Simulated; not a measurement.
According to r²SCAN+D4 in a plane-wave PAW code, BiClO in the tetragonal phase (P4/nmm; Bi on 2c, Cl on 2c, O on 2a) relaxes to a = 3.889 Å, c = 7.427 Å. O has 4 nearest neighbours from 2.31 Å (tetrahedral). Against the elements it lies at -1.40 eV/atom, with no fitted shifts.

It is gapped at this level: 3.01 eV (indirect). The valence maximum lies on the Z–R line, 82 % of the way from Z and the conduction minimum at Z. The screened hybrid HSE06 puts the gap at 3.57 eV. Gap from r²SCAN+D4 with spin–orbit coupling: 2.67 eV. The electron mass is 0.30, 0.30, 0.60 mₑ (principal values). The hole mass is 0.59, 0.93, 6.4 mₑ (principal values).

Bader charges are Bi +1.94, Cl -0.70, O -1.24 e.

Measured, for comparison: gap (eV) 3.32 [optical gap; temperature not stated; as given in Zhao Ran, Xinjiang Wang, Yuwei Li et al., npj Computational Materials (2018), arXiv:1808.07618] against 3.01 (2.67 with spin–orbit coupling); HSE06 3.57; ΔH_f (eV/atom) -1.27 [room temperature; 298 K; as given in CRC Handbook of Chemistry and Physics, Standard Thermodynamic Properties of Chemical Substances] against -1.40. The calculation is for a static lattice.

The workflow started from a Materials Project entry (that database holds measured and hypothetical structures alike); the Crystallography Open Database files this formula in space group No. 129, but the cells were not matched. Whether it is the stable phase at ambient conditions was not checked. The r²SCAN+D4 relaxation kept the symmetry of its start; its stability against distortions is not shown here. The references are the lowest solids computed at this level, not always the standard phases (solids in place of the gases). Spin–orbit coupling is left out wherever it is not named.

Potentials: the later of the program's two PAW sets.
